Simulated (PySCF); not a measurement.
For rock-salt LiH, MP2 (GTH pseudopotentials, Gaussian basis; PySCF) gives:

| Quantity | Result |
|---|---|
| lattice parameter a | 4.009 Å |
| bulk modulus | 37.7 GPa |
| cohesive energy | 2.39 eV/atom |

Problem. What does CCSD in PySCF (GTH pseudopotentials, Gaussian basis) give for the same quantities?

Solution. 
- lattice constant a: 4.031 Å (rises by 0.5 %)
- bulk modulus: 36.1 GPa (drops by 4.2 %)
- cohesive energy: 2.49 eV/atom (rises by 0.10 eV/atom)

For comparison: lattice constant a 3.979 Å (measured, static lattice: zero-point anharmonic expansion removed; as tabulated in Mejia-Rodriguez and Trickey (2018), arXiv:1807.09216); bulk modulus 40.1 GPa (measured, 0 K value with the zero-point phonon effect removed; as tabulated in Mejia-Rodriguez and Trickey (2018), arXiv:1807.09216); cohesive energy 2.49 eV/atom (measured, static lattice: zero-point vibration energy added; as tabulated in Mejia-Rodriguez and Trickey (2018), arXiv:1807.09216).

Changes are worked out from the printed values. Each level's estimated numerical uncertainty is about 0.02 Å, 3 % in the bulk modulus and 0.12 eV/atom, so the changes are about as large as the uncertainties of the single values. Both levels leave Li 1s uncorrelated and include an all-electron correction to the pseudopotential results.

Unless a cell is named, each level is at its own relaxed cell (MP2 8.06, CCSD 8.19 Å³/atom).
